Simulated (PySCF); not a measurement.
**C2H2 (acetylene) at B2PLYP/STO-3G**

What is the vertical ionisation energy of C2H2 (acetylene) at B2PLYP/STO-3G? 

The results are computed with PySCF 2.14.0.

9 further runs of the same task are left out: 3 that didn't finish, 6 set aside as unsound or not needed.

**The experiment to reproduce.**

NIST CCCBDB quotes, for the gas: vertical ionisation energy 11.49 eV.

How close the calculation comes is told below.

## Step 1: The structure to begin with

C2H2 has 4 atoms, charge 0, and is taken as a singlet. SMILES: `C#C`. The coordinates come from a PBE0-D4/def2-TZVP relaxation.

Bond lengths: C1–C2 1.197 Å, C1–H3 1.065 Å, C2–H4 1.065 Å. Angles: C1–C2–H4 180.0°, C2–C1–H3 180.0°.

## Step 2: The energy at B2PLYP/STO-3G

Input file run.py:

```python
from pyscf import gto, dft, mp

molecule = gto.M(
    atom='''
C      0.293852    -1.024421     0.378701
C     -0.293852     1.024421    -0.378701
H      0.816740    -2.846872     1.052388
H     -0.816740     2.846872    -1.052388
''',
    basis='sto-3g',
    charge=0,
    max_memory=1860,
    unit='bohr',
    verbose=3,
)

mf = dft.RKS(molecule, xc='0.53*HF + 0.47*B88, 0.73*LYP')
mf.grids.level = 5
mf.conv_tol = 1e-10
mf.kernel()
if not mf.converged:
    mf = mf.newton().run(mf.mo_coeff, mf.mo_occ)

pt = mp.MP2(mf, frozen=2).run()
e_final = mf.e_tot + 0.27 * pt.e_corr
print('PT2 part  %.8f' % (0.27 * pt.e_corr))
print('E = %.10f Eh' % e_final)
```

The run is started by

```bash
$ OMP_NUM_THREADS=1 python run.py
```

What it wrote:

```text
converged SCF energy = -76.1858198957742
E(RMP2) = -76.3792847967648  E_corr = -0.193464900990511
E(SCS-RMP2) = -76.3828451021428  E_corr = -0.197025206368598
PT2 part  -0.05223552
E = -76.2380554190 Eh
```

Wall time 1.2 s (1 thread of Arm Neoverse V2, shared host); peak memory 0.17 GiB.

## Step 3: The doublet cation

Input file run.py:

```python
from pyscf import gto, dft, mp

system = gto.Mole()
system.atom = '''
C      0.293852    -1.024421     0.378701
C     -0.293852     1.024421    -0.378701
H      0.816740    -2.846872     1.052388
H     -0.816740     2.846872    -1.052388
'''
system.verbose = 3
system.spin = 1
system.unit = 'bohr'
system.charge = 1
system.max_memory = 1860
system.basis = 'sto-3g'
system.build()

mf = dft.UKS(system, xc='0.53*HF + 0.47*B88, 0.73*LYP')
mf.grids.level = 5
mf.conv_tol = 1e-10
mf.kernel()
if not mf.converged:
    mf = mf.newton().run(mf.mo_coeff, mf.mo_occ)

pt = mp.MP2(mf, frozen=2).run()
e_tot = mf.e_tot + 0.27 * pt.e_corr
print('PT2 part  %.8f' % (0.27 * pt.e_corr))
print('E(%s) = %.9f' % ('B2PLYP', e_tot))
```

The run is started by

```bash
$ OMP_NUM_THREADS=1 python run.py
```

What it wrote:

```text
converged SCF energy = -75.8196519816756  <S^2> = 0.75157183  2S+1 = 2.0015712
E(UMP2) = -75.9496631461486  E_corr = -0.130011164473028
E(SCS-UMP2) = -75.953304908002  E_corr = -0.13365292632641
PT2 part  -0.03510301
E(B2PLYP) = -75.854754996
```

Wall time 1.9 s (1 thread of Arm Neoverse V2, shared host); peak memory 0.18 GiB.

## Step 4: What came out

Level: B2PLYP/STO-3G, 2 core orbitals frozen.

| quantity | value |
| --- | --- |
| singlet C2H2: total energy | -76.23806 Eh |
| singlet C2H2: dipole moment (SCF part) | 0.00 D |
| singlet C2H2: HOMO energy (SCF part's orbitals) | -7.69 eV |
| singlet C2H2: LUMO energy (SCF part's orbitals) | 7.24 eV |
| singlet C2H2: HOMO–LUMO gap (SCF part's orbitals) | 14.93 eV |
| doublet cation: total energy | -75.85475 Eh |
| doublet cation: HOMO energy (SCF part's orbitals) (highest over α and β) | -19.00 eV |
| doublet cation: LUMO energy (SCF part's orbitals) (lowest over α and β) | -12.21 eV |
| doublet cation: ⟨S²⟩ | 0.752 |
| vertical ionisation energy (to the doublet cation) | 10.430 eV |

Removing an electron at fixed nuclei costs 10.43 eV (241 kcal/mol). The negative HOMO energy of the first species, 7.69 eV, lies 2.74 eV below that difference. The measured vertical value is 11.49 eV (NIST CCCBDB): this level is 1.06 eV (9 %) too low. In a minimal basis such a difference can be off by several eV, whatever the method. Mulliken charges (singlet C2H2) run from -0.12 on C1 to +0.12 on H3; they depend strongly on the basis.
